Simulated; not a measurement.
Computed properties of Ta

Ta:
```yaml
crystal:
  lattice:
    - [-1.64070, 1.64070, 1.64070]
    - [1.64070, -1.64070, 1.64070]
    - [1.64070, 1.64070, -1.64070]
  atoms:
    - { symbol: Ta, position: [0.00000, 0.00000, 0.00000] }
```

Space group Im-3m (No. 229), bcc (W type); conventional cell a = b = c = 3.281 Å, α = β = γ = 90.00°.

Method: DFT-PBEsol with PAW potentials. Geometry: relaxed at this level of theory. Other levels are named where they apply.

**Cell and energy**

* **Volume per atom**: 17.67 Å³
* **Density**: 17.01 g/cm³

**Electronic structure**

Electronic character: metallic (no gap)
Density of states at the Fermi level: 1.3 states/eV per atom (mean over ±0.08 eV)

Measured values beside these (the calculation is for a static lattice, so differences also hold thermal and zero-point effects unless the basis says static lattice):

| quantity | measured | PBEsol | basis and source |
|---|---|---|---|
| a (Å) | 3.299 | 3.281 | static lattice; 0 K; static lattice: zero-point anharmonic expansion removed; as given in Daniel Mejia-Rodriguez, S. B. Trickey, Physical review. B. (2018), arXiv:1807.09216 |

Symmetry was held in the PBEsol relaxation. No spin polarisation was allowed. Scalar-relativistic: spin–orbit coupling is off unless named, which matters more the heavier the elements.

Potentials: the earlier of the program's two PAW sets. The files were generated under PBE; for other functionals the program regenerates the frozen cores, and for LDA and PBEsol the local potential too.
